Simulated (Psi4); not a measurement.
**NO2 (nitrogen dioxide) at UTPSSh/cc-pVTZ**

Aim: the energy change on altering one bond length of NO2 (nitrogen dioxide) at UTPSSh/cc-pVTZ, from 2 runs. 

The results are computed with Psi4 1.11.

4 further runs of the same task are left out: 4 that didn't finish.

**The experiment to reproduce.**

NIST CCCBDB quotes, for the gas: dipole moment 0.32 D.

The runs below are set against these values where they give the same quantity.

**1. The structure to begin with**

NO2: 3 atoms, total charge 0, spin state doublet. SMILES: `[O]N=O`. The coordinates come from a PBE0-D4/def2-TZVP relaxation.

Bond lengths: O1–N2 1.183 Å, N2–O3 1.183 Å. Angles: O1–N2–O3 134.8°.

**2. Energy and forces at UTPSSh/cc-pVTZ**

Contents of no2.py:

```python
import psi4

psi4.set_memory(2200000000)
psi4.set_num_threads(1)
psi4.set_output_file('output.dat', False)

mol = psi4.geometry("""
0 2
O
N 1 1.182713
O 2 1.182717 1 134.7938
symmetry c1
""")

options = {'basis': 'cc-pVTZ', 'reference': 'uks', 'puream': True, 'e_convergence': 1e-09, 'd_convergence': 1e-08, 'scf_type': 'pk', 'dft_radial_points': 99, 'dft_spherical_points': 590, 'maxiter': 100}
psi4.set_options(options)

e, wfn = psi4.gradient("tpssh", return_wfn=True)
psi4.oeprop(wfn, "LOWDIN_CHARGES", "QUADRUPOLE", "MULLIKEN_CHARGES")
print('gradient / Eh bohr^-1')
print(e.np.round(6))
print(f'energy = {wfn.energy():.10f} Eh')
for k, v in sorted(psi4.core.scalar_variables().items()):
    print(f'{k:45s} {v:18.10f}')
```

Run with:

```bash
$ python no2.py
```

output.dat:

```text
[...]
  Running in c1 symmetry.
[...]
  Nuclear repulsion =   65.620561215286727
[...]
  Multiplicity = 2
[...]
  Nalpha       = 12
  Nbeta        = 11
[...]
    Number of basis functions: 90
[...]
   @UKS iter   1:  -205.08485431875039   -1.02649e-01   5.57584e-03 DIIS/ADIIS
[...]
   @UKS iter  11:  -205.16135754847633   -4.16094e-11   8.76878e-09 DIIS
[...]
   @S^2 Observed:                7.533259077E-01
[...]
    Orbital Energies [Eh]
    ---------------------
    Alpha Occupied:
       1A    -19.161275     2A    -19.161272     3A    -14.485962
       4A     -1.265474     5A     -1.118121     6A     -0.655528
       7A     -0.560387     8A     -0.553053     9A     -0.551535
      10A     -0.362714    11A     -0.361977    12A     -0.260688
    Alpha Virtual:
      13A     -0.095736    14A      0.191057    15A      0.293221
      16A      0.380171    17A      0.399666    18A      0.403777
      19A      0.475974    20A      0.537336    21A      0.572008
      22A      0.587414    23A      0.612417    24A      0.648443
      25A      0.651222    26A      0.899576    27A      0.900226
[...]
  @UKS Final Energy:  -205.16135754847633
   => Energetics <=
    Nuclear Repulsion Energy =             65.6205612152867275
    One-Electron Energy =                -410.1908163742227771
    Two-Electron Energy =                 161.1062648042246224
    DFT Exchange-Correlation Energy =     -21.6973671937649115
    Empirical Dispersion Energy =           0.0000000000000000
    VV10 Nonlocal Energy =                  0.0000000000000000
    Total Energy =                       -205.1613575484763317
[...]
  -Total Gradient:
     Atom            X                  Y                   Z
    ------   -----------------  -----------------  -----------------
       1       -0.000215459492    -0.022904158759    -0.000000000000
       2        0.016618957416     0.006923893402     0.000000000000
       3       -0.016402097366     0.015980847862     0.000000000000
[...]
 Multipole Moments:
 ------------------------------------------------------------------------------------
     Multipole            Electronic (a.u.)      Nuclear  (a.u.)        Total (a.u.)
 ------------------------------------------------------------------------------------
 L = 1.  Multiply by 2.5417464519 to convert [e a0] to [Debye]
 Dipole X            :         -0.1075877            0.0020756           -0.1055120
 Dipole Y            :         -0.0447828            0.0008641           -0.0439186
 Dipole Z            :          0.0000000            0.0000000            0.0000000
 Magnitude           :                                                    0.1142875
 L = 2.  Multiply by 1.3450342976 to convert [e a0^2] to [Debye ang]
 Quadrupole XX       :        -24.7753331           13.1249467          -11.6503864
 Quadrupole XY       :         23.5152626          -22.8948007            0.6204618
[...]
  Mulliken Charges: (a.u.)
   Center  Symbol    Alpha    Beta     Spin     Total
       1     O     4.20604  3.93716  0.26888 -0.14319
       2     N     3.58792  3.12568  0.46224  0.28639
       3     O     4.20604  3.93716  0.26888 -0.14320
   Total alpha = 12.00000, Total beta = 11.00000, Total charge = -0.00000
  Lowdin Charges: (a.u.)
   Center  Symbol    Alpha    Beta     Spin     Total
       1     O     4.09182  3.82352  0.26829  0.08466
       2     N     3.81636  3.35295  0.46341 -0.16932
       3     O     4.09182  3.82353  0.26829  0.08466
[...]
```

Standard output:

```text
gradient / Eh bohr^-1
[[-0.000215 -0.022904 -0.      ]
 [ 0.016619  0.006924  0.      ]
 [-0.016402  0.015981  0.      ]]
energy = -205.1613575485 Eh
CURRENT ENERGY                                   -205.1613575485
CURRENT REFERENCE ENERGY                         -205.1613575485
DD SOLVATION ENERGY                                 0.0000000000
DFT FUNCTIONAL TOTAL ENERGY                      -205.1613575485
DFT TOTAL ENERGY                                 -205.1613575485
DFT VV10 ENERGY                                     0.0000000000
DFT XC ENERGY                                     -21.6973671938
GRID ELECTRONS ALPHA                               11.9999999901
GRID ELECTRONS BETA                                10.9999999852
GRID ELECTRONS TOTAL                               22.9999999754
NUCLEAR REPULSION ENERGY                           65.6205612153
ONE-ELECTRON ENERGY                              -410.1908163742
PCM POLARIZATION ENERGY                             0.0000000000
PE ENERGY                                           0.0000000000
SCF ITERATION ENERGY                             -205.1613575485
SCF ITERATIONS                                     11.0000000000
SCF TOTAL ENERGY                                 -205.1613575485
TWO-ELECTRON ENERGY                               161.1062648042
XC GRID RADIAL POINTS                              99.0000000000
XC GRID SPHERICAL POINTS                          590.0000000000
XC GRID TOTAL POINTS                           165702.0000000000
```

Run time: 41 s. Hardware: 1 thread of Intel Xeon Platinum 8259CL at 2.50GHz (Skylake/Cascade Lake), shared host; peak memory 1.3 GiB.

**3. The distorted shape**

Contents of input.json:

```json
{
  "schema_name": "qcschema_input",
  "schema_version": 1,
  "molecule": {
    "schema_name": "qcschema_molecule",
    "schema_version": 2,
    "symbols": ["O", "N", "O"],
    "geometry": [0.21433463, -2.66882808, -0.16387705, -0.68371992, -0.64100077, -0.44074082, 0.10523885, 2.06225812, 0.27452051],
    "molecular_charge": 0,
    "molecular_multiplicity": 2,
    "fix_symmetry": "c1",
    "fix_com": true,
    "fix_orientation": true
  },
  "driver": "gradient",
  "model": {
    "method": "tpssh",
    "basis": "cc-pVTZ"
  },
  "keywords": {
    "reference": "uks",
    "puream": true,
    "e_convergence": 1e-09,
    "d_convergence": 1e-08,
    "scf_type": "pk",
    "dft_radial_points": 99,
    "dft_spherical_points": 590,
    "maxiter": 100,
    "scf_properties": ["DIPOLE", "QUADRUPOLE", "WIBERG_LOWDIN_INDICES"]
  }
}
```

Run with:

```bash
$ psi4 --qcschema input.json -n 1 --memory 2200MB
```

stdout (excerpt; [...] marks lines left out):

```text
[...]
  Running in c1 symmetry.
[...]
  Nuclear repulsion =   57.796282827446461
[...]
  Multiplicity = 2
[...]
  Nalpha       = 12
  Nbeta        = 11
[...]
    Number of basis functions: 90
[...]
   @UKS iter   1:  -204.97127969386977   -4.80813e-01   6.43542e-03 DIIS/ADIIS
[...]
   @UKS iter  18:  -205.10382684068699   -1.10845e-12   1.09421e-09 DIIS
[...]
   @S^2 Observed:                7.650211847E-01
[...]
  @UKS Final Energy:  -205.10382684068699
   => Energetics <=
    Nuclear Repulsion Energy =             57.7962828274464613
    One-Electron Energy =                -394.9003599220525871
    Two-Electron Energy =                 153.5111373058853133
    DFT Exchange-Correlation Energy =     -21.5108870519662041
    Empirical Dispersion Energy =           0.0000000000000000
    VV10 Nonlocal Energy =                  0.0000000000000000
    Total Energy =                       -205.1038268406869918
[...]
 Multipole Moments:
 ------------------------------------------------------------------------------------
     Multipole            Electronic (a.u.)      Nuclear  (a.u.)        Total (a.u.)
 ------------------------------------------------------------------------------------
 L = 1.  Multiply by 2.5417464519 to convert [e a0] to [Debye]
 Dipole X            :          2.1968497           -2.2294516           -0.0326019
 Dipole Y            :          8.8605404           -9.3395651           -0.4790247
 Dipole Z            :          2.1318203           -2.2000381           -0.0682178
 Magnitude           :                                                    0.4849549
 L = 2.  Multiply by 1.3450342976 to convert [e a0^2] to [Debye ang]
 Quadrupole XX       :        -15.2529350            3.7284269          -11.5245081
 Quadrupole XY       :          0.1328280            0.2279141            0.3607421
[...]
  -Total Gradient:
     Atom            X                  Y                   Z
    ------   -----------------  -----------------  -----------------
       1        0.010962992464    -0.059717085956    -0.000300071060
       2       -0.027421656579    -0.036485792762    -0.018811227619
       3        0.016456817007     0.096201601919     0.019110155854
[...]
```

The result, in JSON:

```text
{
 "driver": "gradient",
 "model": {
  "method": "tpssh",
  "basis": "cc-pVTZ"
 },
 "success": true,
 "return_result": [0.010962992463772414, -0.059717085955938054, -0.00030007106025448094, -0.027421656579064424, -0.036485792761726255, -0.018811227618755047, 0.01645681700666011, 0.0962016019190246, 0.019110155853685244],
 "properties": {
  "calcinfo_nbasis": 90,
  "calcinfo_nmo": 90,
  "calcinfo_nalpha": 12,
  "calcinfo_nbeta": 11,
  "calcinfo_natom": 3,
  "nuclear_repulsion_energy": 57.79628282744646,
  "return_energy": -205.103826840687,
  "return_gradient": [0.010962992463772414, -0.059717085955938054, -0.00030007106025448094, -0.027421656579064424, -0.036485792761726255, -0.018811227618755047, 0.01645681700666011, 0.0962016019190246, 0.019110155853685244],
  "scf_one_electron_energy": -394.9003599220526,
  "scf_two_electron_energy": 153.5111373058853,
  "scf_xc_energy": -21.510887051966204,
  "scf_dipole_moment": [-0.032601897448644834, -0.47902470486441473, -0.06821776816044345],
  "scf_total_energy": -205.103826840687,
  "scf_total_gradient": [0.010962992463772414, -0.059717085955938054, -0.00030007106025448094, -0.027421656579064424, -0.036485792761726255, -0.018811227618755047, 0.01645681700666011, 0.0962016019190246, 0.019110155853685244],
  "scf_iterations": 18
 }
}
```

Wall time 56 s (1 thread of Intel Xeon Platinum 8259CL at 2.50GHz (Skylake/Cascade Lake), shared host); peak memory 1.3 GiB.

**4. Results**

Level: UTPSSh/cc-pVTZ.

| quantity | value |
| --- | --- |
| first shape: total energy | -205.16136 Eh |
| first shape: dipole moment | 0.29 D |
| first shape: HOMO energy (highest over α and β) | -7.09 eV |
| first shape: LUMO energy (lowest over α and β) | -4.03 eV |
| first shape: ⟨S²⟩ | 0.753 |
| first shape: largest force on an atom | 1.178 eV/Å |
| distorted shape: total energy | -205.10383 Eh |
| distorted shape: dipole moment | 1.23 D |
| distorted shape: HOMO energy (highest over α and β) | -8.24 eV |
| distorted shape: LUMO energy (lowest over α and β) | -5.00 eV |
| distorted shape: ⟨S²⟩ | 0.765 |
| distorted shape: largest force on an atom | 5.114 eV/Å |
| energy change with the N2–O3 bond stretched from 1.183 to 1.538 Å | 1.565 eV |

With the N2–O3 bond stretched from 1.183 to 1.538 Å the energy rises by 1.57 eV (151 kJ/mol). The first shape isn't relaxed at this level, so the change isn't measured from a minimum. The largest force (first shape) is 1.18 eV/Å: the shape isn't a stationary point for this species at this level. Mulliken charges (first shape) run from -0.14 on O3 to +0.29 on N2. The measured dipole moment is 0.32 D (NIST CCCBDB); the computed value is 0.03 D (9 %) too low.
